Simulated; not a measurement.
### Question
Cu (fcc (Cu type), Fm-3m) is relaxed with DFT-LDA with PAW potentials. What lattice parameters of the conventional cell result?

### Answer
a = 3.518 Å.

Measured, for comparison: a (Å) 3.595 [static lattice; 0 K; as given in Gábor I. Csonka, John P. Perdew, Adrienn Ruzsinszky et al., Physical Review B (2009), arXiv:0903.4037] against 3.518. The calculation is for a static lattice.

The LDA relaxation kept the symmetry of its start. No spin polarisation was allowed.

Potentials: the later of the program's two PAW sets.
